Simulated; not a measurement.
Si2N2O (Cmc2_1): measured values beside static-lattice DFT from the program (plane waves, PAW), each functional on its own relaxed cell.

Basis and source of the measured values:
- gap: optical gap; temperature not stated; as given in arXiv:2009.06932
- ΔH_f: room temperature; 298 K; as given in McBride, Gordon, Reno, NASA TM-4513 (1993)

```
quantity          measured    PBE
--------------  ----------  -----
gap (eV)        (withheld)   4.91
ΔH_f (eV/atom)  (withheld)  -1.60
```

Problem. What belongs in the gaps?

Solution. 
- gap (eV), measured: 5.40
- ΔH_f (eV/atom), measured: -1.96

Where the basis is not the static lattice, differences also hold thermal and zero-point effects, which the calculations leave out.

Standing as an ambient phase not checked: Si2N2O, Cmc2_1 (Si on 8b, N on 8b, O on 4a). The cell was relaxed under the symmetry of its start.

Potentials: the earlier of the program's two PAW sets.

The program is a plane-wave DFT code.

Formation energies count from the lowest solids of the elements computed at the same level, not from gases.
